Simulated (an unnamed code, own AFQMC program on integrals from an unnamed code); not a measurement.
# AlBH (doublet): AFQMC on the coupled-cluster ladder at angle B1–Al2–H3 = 138.2°, 6-31G

How near does AFQMC come to the top of the ladder for AlBH (doublet)?

The runs use the unnamed code, Gaussian basis, and an in-house AFQMC program on its integrals; all values are calculated; 6-31G, frozen cores.

To be run: Full CI; PBE (unrestricted); r2SCAN (unrestricted); PBE0 (unrestricted); B3LYP (unrestricted); wB97M-V (unrestricted); B2PLYP (unrestricted); CCSD(T) on UHF; Full CI; Full CI (quartet); CCSDT(Q) on UHF; CCSDTQ on UHF; Phaseless AFQMC, CISD trial on UHF; Phaseless AFQMC, first-order trial on UHF; CCSD(T) on ROHF; Full CI in the symmetry of the determinant; Full CI; CCSDT(Q) on ROHF; CCSDTQ on ROHF; Phaseless AFQMC, CISD trial on ROHF.

8 further runs of the same task are left out: 8 that didn't finish.

### Step 1. What is computed

The geometry derives from a PBE0/def2-TZVP stationary point (not a proven minimum). One angle is set to the value named; bond lengths are kept.

3 atoms, charge 0, spin multiplicity 2.

Atoms are counted from 1 here; the program's logs count them from 0.

Bond lengths: B1–Al2 2.077 Å, Al2–H3 1.601 Å. Angles: B1–Al2–H3 138.2°.

Coordinates:

```xyz
3
charge 0, multiplicity 2
B     0.0000    0.0303    1.5290
Al    0.0000    0.0268   -0.5477
H     0.0000   -1.0425   -1.7395
```

### Step 2. Full CI

in.yaml

```yaml
crystal:
  periodic: [false, false, false]
  atoms:
    - {symbol: B, position_ang: [0.000000, 0.030338, 1.528997]}
    - {symbol: Al, position_ang: [0.000000, 0.026790, -0.547657]}
    - {symbol: H, position_ang: [0.000000, -1.042546, -1.739540]}
basis:
  gaussian: {orbitals: 6-31G}
magnetization: {spin_polarized: false, initial_magnetization: 1}
correlation: {method: fci, electrons: outside_noble_gas}
```

Started as:

```console
dft run in.yaml --threads 1 --pin off --events-out ev --progress --plain --max-ram 15360MiB --backend cuda --devices 0, --max-vram 18GiB
```

Standard output, cut to the lines that bear on the results:

```text
Functional definition: HF
  name "HF"
  cite "Fock, Z. Phys. 61, 126 (1930) doi:10.1007/BF01340294"
  parent pbe
[...]
506 factors; integrals over basis functions are off by at most 1.6e-7 eV
[...]
mean field -7263.93632108 eV, -266.9447361266 hartree, gradient 1.3e-6 eV, S^2 0.750000; 14 other end points of the search recorded, 0 dependent functions left out
determinant -7263.93632108 eV, -266.9447361266 hartree, with singles and doubles -7266.86651235 eV, -267.0524186700 hartree
determinant -7263.69117166 eV, -266.9357270516 hartree, with singles and doubles -7266.88189929 eV, -267.0529841295 hartree
determinant -7262.84730174 eV, -266.9047154042 hartree, with singles and doubles -7265.91453181 eV, -267.0174340302 hartree
determinant -7263.93632108 eV, -266.9447361266 hartree, with singles and doubles -7266.86658308 eV, -267.0524212690 hartree
determinant -7263.69117166 eV, -266.9357270516 hartree, with no singles and doubles
unrestricted determinant -7264.85190684 eV, -266.9783832828 hartree, S^2 1.6769
6 core orbitals not correlated: weight in the atoms' cores, before any rotation towards them, 1.000 or more for the frozen orbitals, at most 0.000 for the correlated occupied ones
reference -7263.93632108 eV, -266.9447361266 hartree; 4, 3 occupied and 14, 15 virtual orbitals, 506 factors
state -7267.12106848 eV, -267.0617734351 hartree
Total energy: -7267.12106848 eV, -267.0617734351 hartree
```

It took 19 s on 1 × NVIDIA H100 80GB HBM3 with 1 thread of AMD EPYC 7R13 (Zen 3), shared host; peak host memory 1.5 GiB.

From the report: 1,247,040 determinants, symmetry A''.

### Step 3. PBE (unrestricted)

in.yaml, as its differences from that of step 2:

```diff
@@ -8,3 +8,4 @@
   gaussian: {orbitals: 6-31G}
-magnetization: {spin_polarized: false, initial_magnetization: 1}
-correlation: {method: fci, electrons: outside_noble_gas}
+magnetization: {spin_polarized: true, initial_magnetization: 1}
+hamiltonian: {xc: {name: PBE}}
+output: {orbitals: {seedname: orbitals}}
```

Started as:

```console
dft run in.yaml --threads 1 --pin off --events-out ev --progress --plain --max-ram 5120MiB --backend cpu
```

Standard output, cut to the lines that bear on the results:

```text
Functional definition: PBE
  name "PBE"
  cite "Perdew, Burke & Ernzerhof, Phys. Rev. Lett. 77, 3865 (1996) doi:10.1103/PhysRevLett.77.3865"
  parent pbe
[...]
296 factors; integrals over basis functions are off by at most 1.5e-4 eV
[...]
mean field -7278.08935007 eV, -267.4648503489 hartree, gradient 3.0e-6 eV, S^2 1.377758; 13 other end points of the search recorded, 0 dependent functions left out
reference -7278.08938648 eV, -267.4648516870 hartree; 10, 9 occupied and 14, 15 virtual orbitals, 296 factors
Total energy: -7278.08938648 eV, -267.4648516870 hartree
```

Run time: 3 s. Hardware: 1 thread of AMD EPYC 7R13 (Zen 3), shared host; peak memory 1.5 GiB.

From the report: ⟨S²⟩ of the determinant 1.378 (pure doublet: 0.75). The determinant is far from a pure spin state, so its energy mixes those of several spin states (harmless only where they are near-degenerate, as at dissociation).

### Step 4. r2SCAN (unrestricted)

in.yaml, as its differences from that of step 3:

```diff
@@ -9,3 +9,2 @@
 magnetization: {spin_polarized: true, initial_magnetization: 1}
-hamiltonian: {xc: {name: PBE}}
-output: {orbitals: {seedname: orbitals}}
+hamiltonian: {xc: {name: r2SCAN}}
```

The command is unchanged.

Standard output, cut to the lines that bear on the results:

```text
Functional definition: r2SCAN
  name "r2SCAN"
  cite "Furness, Kaplan, Ning, Perdew & Sun, J. Phys. Chem. Lett. 11, 8208 (2020) doi:10.1021/acs.jpclett.0c02405"
  cite "Furness, Kaplan, Ning, Perdew & Sun, J. Phys. Chem. Lett. 11, 9248 (2020) doi:10.1021/acs.jpclett.0c03077"
  parent r2scan
[...]
296 factors; integrals over basis functions are off by at most 1.5e-4 eV
[...]
mean field -7281.80236133 eV, -267.6013009959 hartree, gradient 9.1e-6 eV, S^2 1.537918; 13 other end points of the search recorded, 0 dependent functions left out
reference -7281.80237627 eV, -267.6013015449 hartree; 10, 9 occupied and 14, 15 virtual orbitals, 296 factors
Total energy: -7281.80237627 eV, -267.6013015449 hartree
```

Wall time 5.5 s (1 thread of AMD EPYC 7R13 (Zen 3), shared host); peak memory 1.5 GiB.

From the report: ⟨S²⟩ of the determinant 1.538 (pure doublet: 0.75). The determinant is far from a pure spin state, so its energy mixes those of several spin states (harmless only where they are near-degenerate, as at dissociation).

### Step 5. PBE0 (unrestricted)

in.yaml, as its differences from that of step 4:

```diff
@@ -9,2 +9,3 @@
 magnetization: {spin_polarized: true, initial_magnetization: 1}
-hamiltonian: {xc: {name: r2SCAN}}
+hamiltonian: {xc: {name: PBE0}}
+output: {orbitals: {seedname: orbitals}}
```

Launched as before.

Standard output, cut to the lines that bear on the results:

```text
Functional definition: PBE0
  name "PBE0"
  cite "Adamo & Barone, J. Chem. Phys. 110, 6158 (1999) doi:10.1063/1.478522"
  cite "Perdew, Burke & Ernzerhof, Phys. Rev. Lett. 77, 3865 (1996) doi:10.1103/PhysRevLett.77.3865"
  parent pbe
[...]
296 factors; integrals over basis functions are off by at most 1.5e-4 eV
[...]
mean field -7278.76978979 eV, -267.4898560473 hartree, gradient 2.9e-6 eV, S^2 1.476723; 10 other end points of the search recorded, 0 dependent functions left out
reference -7278.76981731 eV, -267.4898570586 hartree; 10, 9 occupied and 14, 15 virtual orbitals, 296 factors
Total energy: -7278.76981731 eV, -267.4898570586 hartree
```

Run time: 2.6 s. Hardware: 1 thread of AMD EPYC 7R13 (Zen 3), shared host; peak memory 1.5 GiB.

From the report: ⟨S²⟩ of the determinant 1.477 (pure doublet: 0.75). The determinant is far from a pure spin state, so its energy mixes those of several spin states (harmless only where they are near-degenerate, as at dissociation).

### Step 6. B3LYP (unrestricted)

in.yaml, as its differences from that of step 5:

```diff
@@ -9,3 +9,2 @@
 magnetization: {spin_polarized: true, initial_magnetization: 1}
-hamiltonian: {xc: {name: PBE0}}
-output: {orbitals: {seedname: orbitals}}
+hamiltonian: {xc: {name: B3LYP}}
```

The command is unchanged.

Standard output, cut to the lines that bear on the results:

```text
Functional definition: B3LYP
  name "B3LYP"
  cite "Stephens, Devlin, Chabalowski & Frisch, J. Phys. Chem. 98, 11623 (1994) doi:10.1021/j100096a001"
  cite "Becke, Phys. Rev. A 38, 3098 (1988) doi:10.1103/PhysRevA.38.3098"
  cite "Lee, Yang & Parr, Phys. Rev. B 37, 785 (1988) doi:10.1103/PhysRevB.37.785"
  cite "Vosko, Wilk & Nusair, Can. J. Phys. 58, 1200 (1980) doi:10.1139/p80-159"
[...]
296 factors; integrals over basis functions are off by at most 1.5e-4 eV
[...]
mean field -7283.60950346 eV, -267.6677122444 hartree, gradient 1.9e-6 eV, S^2 1.368318; 15 other end points of the search recorded, 0 dependent functions left out
reference -7283.60970719 eV, -267.6677197314 hartree; 10, 9 occupied and 14, 15 virtual orbitals, 296 factors
Total energy: -7283.60970719 eV, -267.6677197314 hartree
```

Run time: 3.5 s. Hardware: 1 thread of AMD EPYC 7R13 (Zen 3), shared host; peak memory 1.5 GiB.

From the report: ⟨S²⟩ of the determinant 1.368 (pure doublet: 0.75). The determinant is far from a pure spin state, so its energy mixes those of several spin states (harmless only where they are near-degenerate, as at dissociation).

### Step 7. wB97M-V (unrestricted)

in.yaml, as its differences from that of step 6:

```diff
@@ -9,2 +9,3 @@
 magnetization: {spin_polarized: true, initial_magnetization: 1}
-hamiltonian: {xc: {name: B3LYP}}
+hamiltonian: {xc: {name: wB97M-V}}
+output: {orbitals: {seedname: orbitals}}
```

The command is unchanged.

Standard output, cut to the lines that bear on the results:

```text
Functional definition: wB97M-V
  name "wB97M-V"
  cite "Mardirossian & Head-Gordon, J. Chem. Phys. 144, 214110 (2016) doi:10.1063/1.4952647"
  cite "Becke, J. Chem. Phys. 107, 8554 (1997) doi:10.1063/1.475007"
  cite "Vydrov & Van Voorhis, J. Chem. Phys. 133, 244103 (2010) doi:10.1063/1.3521275"
  # Of w^i u^j: cxij and so on, Table III.
[...]
  gx(w, u) = 1 - cx + cx01*u + cx10*w
[...]
296 factors; integrals over basis functions are off by at most 1.5e-4 eV
121 factors; integrals over basis functions are off by at most 5.0e-6 eV
[...]
mean field -7281.79100853 eV, -267.6008837884 hartree, gradient 4.2e-6 eV, S^2 1.282168; 8 other end points of the search recorded, 0 dependent functions left out
reference -7281.79104734 eV, -267.6008852143 hartree; 10, 9 occupied and 14, 15 virtual orbitals, 296 factors
Total energy: -7281.79104734 eV, -267.6008852143 hartree
```

Run time: 10 s. Hardware: 1 thread of AMD EPYC 7R13 (Zen 3), shared host; peak memory 1.5 GiB.

From the report: ⟨S²⟩ of the determinant 1.282 (pure doublet: 0.75). The determinant is far from a pure spin state, so its energy mixes those of several spin states (harmless only where they are near-degenerate, as at dissociation).

### Step 8. B2PLYP (unrestricted)

in.yaml, as its differences from that of step 7:

```diff
@@ -9,3 +9,3 @@
 magnetization: {spin_polarized: true, initial_magnetization: 1}
-hamiltonian: {xc: {name: wB97M-V}}
-output: {orbitals: {seedname: orbitals}}
+hamiltonian: {xc: {name: B2PLYP}}
+correlation: {electrons: outside_noble_gas}
```

The command is unchanged.

Standard output, cut to the lines that bear on the results:

```text
Functional definition: B2PLYP
  name "B2PLYP"
  cite "Grimme, J. Chem. Phys. 124, 034108 (2006) doi:10.1063/1.2148954"
  cite "Becke, Phys. Rev. A 38, 3098 (1988) doi:10.1103/PhysRevA.38.3098"
  cite "Lee, Yang & Parr, Phys. Rev. B 37, 785 (1988) doi:10.1103/PhysRevB.37.785"
[...]
296 factors; integrals over basis functions are off by at most 1.5e-4 eV
[...]
mean field -7277.69138619 eV, -267.4502254463 hartree, gradient 4.4e-6 eV, S^2 1.543470; 9 other end points of the search recorded, 0 dependent functions left out
6 core orbitals not correlated: weight in the atoms' cores, before any rotation towards them, 1.000 or more for the frozen orbitals, at most 0.000 for the correlated occupied ones
reference -7277.69151505 eV, -267.4502301818 hartree; 4, 3 occupied and 14, 15 virtual orbitals, 296 factors
second order -2.11741994 eV of doubles, -0.00000000 eV of singles
Total energy: -7278.26321844 eV, -267.4712398936 hartree
```

Run time: 2.5 s. Hardware: 1 thread of AMD EPYC 7R13 (Zen 3), shared host; peak memory 1.5 GiB.

From the report: ⟨S²⟩ of the determinant 1.543 (pure doublet: 0.75). The determinant is far from a pure spin state, so its energy mixes those of several spin states (harmless only where they are near-degenerate, as at dissociation).

### Step 9. CCSD(T) on UHF

in.yaml, as its differences from that of step 8:

```diff
@@ -9,3 +9,2 @@
 magnetization: {spin_polarized: true, initial_magnetization: 1}
-hamiltonian: {xc: {name: B2PLYP}}
-correlation: {electrons: outside_noble_gas}
+correlation: {method: ccsd_t, electrons: outside_noble_gas, hamiltonian_folder: ham}
```

Started as:

```console
dft run in.yaml --threads 1 --pin off --events-out ev --progress --plain --max-ram 15360MiB --backend cuda --devices 0, --max-vram 18GiB
```

Standard output, cut to the lines that bear on the results:

```text
Functional definition: HF
  name "HF"
  cite "Fock, Z. Phys. 61, 126 (1930) doi:10.1007/BF01340294"
  parent pbe
[...]
296 factors; integrals over basis functions are off by at most 1.5e-4 eV
[...]
mean field -7264.85183261 eV, -266.9783805551 hartree, gradient 8.3e-6 eV, S^2 1.676868; 38 other end points of the search recorded, 0 dependent functions left out
[...]
6 core orbitals not correlated: weight in the atoms' cores, before any rotation towards them, 1.000 or more for the frozen orbitals, at most 0.000 for the correlated occupied ones
reference -7264.85183261 eV, -266.9783805551 hartree; 4, 3 occupied and 14, 15 virtual orbitals, 296 factors
second order -1.29767016 eV of doubles, -0.00000000 eV of singles
cycle   1  -2.12441779 eV  change    6.8e-7 eV  update   5.1e-6
perturbative correction -0.09081297 eV, -0.0033373152 hartree
Total energy: -7267.06706338 eV, -267.0597887842 hartree
```

Wall time 29 s (1 × NVIDIA H100 80GB HBM3 with 1 thread of AMD EPYC 7R13 (Zen 3), shared host); peak host memory 1.5 GiB.

From the report: ⟨S²⟩ of the determinant 1.677 (pure doublet: 0.75); correlation -2.2152 eV; T1 0.071; largest double amplitude 0.13. The determinant is far from a pure spin state, so its energy mixes those of several spin states (harmless only where they are near-degenerate, as at dissociation).

This run also writes the integrals to the folder ham.

### Step 10. Full CI

in.yaml

```yaml
hamiltonian:
  integrals:
    folder: ../ham
correlation: {method: fci}
```

Same command.

Standard output:

```text
Functional definition: HF
  name "HF"
  cite "Fock, Z. Phys. 61, 126 (1930) doi:10.1007/BF01340294"
  parent pbe
  exchange = exact_x
  correlation = 0
reference -7264.85183261 eV, -266.9783805551 hartree; 4, 3 occupied and 14, 15 virtual orbitals, 296 factors
state -7267.26899858 eV, -267.0672097658 hartree
Total energy: -7267.26899858 eV, -267.0672097658 hartree
```

Run time: 11 s. Hardware: 1 × NVIDIA H100 80GB HBM3 with 1 thread of AMD EPYC 7R13 (Zen 3), shared host; peak host memory 1.5 GiB.

From the report: 1,247,040 determinants.

### Step 11. Full CI (quartet)

in.yaml

```yaml
crystal:
  periodic: [false, false, false]
  atoms:
    - {symbol: B, position_ang: [0.000000, 0.030338, 1.528997]}
    - {symbol: Al, position_ang: [0.000000, 0.026790, -0.547657]}
    - {symbol: H, position_ang: [0.000000, -1.042546, -1.739540]}
basis:
  gaussian: {orbitals: 6-31G}
magnetization: {spin_polarized: false, initial_magnetization: 3}
correlation: {method: fci, electrons: outside_noble_gas}
```

Same command.

Standard output, cut to the lines that bear on the results:

```text
Functional definition: HF
  name "HF"
  cite "Fock, Z. Phys. 61, 126 (1930) doi:10.1007/BF01340294"
  parent pbe
[...]
509 factors; integrals over basis functions are off by at most 1.6e-7 eV
[...]
mean field -7264.94430330 eV, -266.9817787902 hartree, gradient 2.9e-6 eV, S^2 3.750000; 8 other end points of the search recorded, 0 dependent functions left out
[...]
determinant -7263.98166700 eV, -266.9464025587 hartree, with singles and doubles -7265.67066324 eV, -267.0084720257 hartree
6 core orbitals not correlated: weight in the atoms' cores, before any rotation towards them, 1.000 or more for the frozen orbitals, at most 0.000 for the correlated occupied ones
reference -7264.94430330 eV, -266.9817787902 hartree; 5, 2 occupied and 13, 16 virtual orbitals, 509 factors
state -7267.26966802 eV, -267.0672343673 hartree
Total energy: -7267.26966802 eV, -267.0672343673 hartree
```

Run time: 3.8 s. Hardware: 1 × NVIDIA H100 80GB HBM3 with 1 thread of AMD EPYC 7R13 (Zen 3), shared host; peak host memory 1.5 GiB.

From the report: 658,896 determinants, symmetry A''.

### Step 12. CCSDT(Q) on UHF

in.yaml, as its differences from that of step 11:

```diff
@@ -8,3 +8,3 @@
   gaussian: {orbitals: 6-31G}
-magnetization: {spin_polarized: false, initial_magnetization: 3}
-correlation: {method: fci, electrons: outside_noble_gas}
+magnetization: {spin_polarized: true, initial_magnetization: 1}
+correlation: {method: ccsdt_q, electrons: outside_noble_gas}
```

Same command.

Standard output, cut to the lines that bear on the results:

```text
Functional definition: HF
  name "HF"
  cite "Fock, Z. Phys. 61, 126 (1930) doi:10.1007/BF01340294"
  parent pbe
[...]
506 factors; integrals over basis functions are off by at most 1.6e-7 eV
[...]
mean field -7264.85190685 eV, -266.9783832834 hartree, gradient 3.7e-6 eV, S^2 1.676869; 38 other end points of the search recorded, 0 dependent functions left out
determinant -7264.85190685 eV, -266.9783832834 hartree, with singles and doubles -7266.96453010 eV, -267.0560207558 hartree
[...]
second order -1.29767992 eV of doubles, -0.00000000 eV of singles
cycle   1  -1.67212861 eV  change   -3.7e-1 eV  update   7.8e-2
[...]
cycle  20  -2.35771829 eV  change    1.1e-7 eV  update   7.6e-8
perturbative correction -0.07202995 eV, -0.0026470519 hartree
WARN: the results are in doubt because among natural orbitals full CI differs from the method by +0.228 eV
Total energy: -7267.28165509 eV, -267.0676748843 hartree
In doubt: among natural orbitals full CI differs from the method by +0.228 eV
```

It took 12 s on 1 × NVIDIA H100 80GB HBM3 with 1 thread of AMD EPYC 7R13 (Zen 3), shared host; peak host memory 1.5 GiB.

From the report: ⟨S²⟩ of the determinant 1.677 (pure doublet: 0.75); correlation -2.4297 eV; T1 0.134; largest double amplitude 0.70. The determinant is far from a pure spin state, so its energy mixes those of several spin states (harmless only where they are near-degenerate, as at dissociation). The program marks this result as in doubt; its last lines say why.

### Step 13. CCSDTQ on UHF

in.yaml, as its differences from that of step 12:

```diff
@@ -9,2 +9,2 @@
 magnetization: {spin_polarized: true, initial_magnetization: 1}
-correlation: {method: ccsdt_q, electrons: outside_noble_gas}
+correlation: {method: ccsdtq, electrons: outside_noble_gas}
```

The command is unchanged.

Standard output, cut to the lines that bear on the results:

```text
Functional definition: HF
  name "HF"
  cite "Fock, Z. Phys. 61, 126 (1930) doi:10.1007/BF01340294"
  parent pbe
[...]
506 factors; integrals over basis functions are off by at most 1.6e-7 eV
[...]
mean field -7264.85190685 eV, -266.9783832834 hartree, gradient 3.7e-6 eV, S^2 1.676869; 38 other end points of the search recorded, 0 dependent functions left out
[...]
6 core orbitals not correlated: weight in the atoms' cores, before any rotation towards them, 1.000 or more for the frozen orbitals, at most 0.000 for the correlated occupied ones
reference -7264.85190685 eV, -266.9783832834 hartree; 4, 3 occupied and 14, 15 virtual orbitals, 506 factors
second order -1.29767992 eV of doubles, -0.00000000 eV of singles
cycle   1  -1.67212929 eV  change   -3.7e-1 eV  update   7.8e-2
[...]
cycle  15  -2.26722072 eV  change    2.3e-7 eV  update   1.0e-7
Total energy: -7267.11912757 eV, -267.0617021081 hartree
```

Wall time 30 s (1 × NVIDIA H100 80GB HBM3 with 1 thread of AMD EPYC 7R13 (Zen 3), shared host); peak host memory 1.5 GiB.

From the report: ⟨S²⟩ of the determinant 1.677 (pure doublet: 0.75); correlation -2.2672 eV; T1 0.146; largest double amplitude 0.27. The determinant is far from a pure spin state, so its energy mixes those of several spin states (harmless only where they are near-degenerate, as at dissociation).

[end of part 1 of 2]
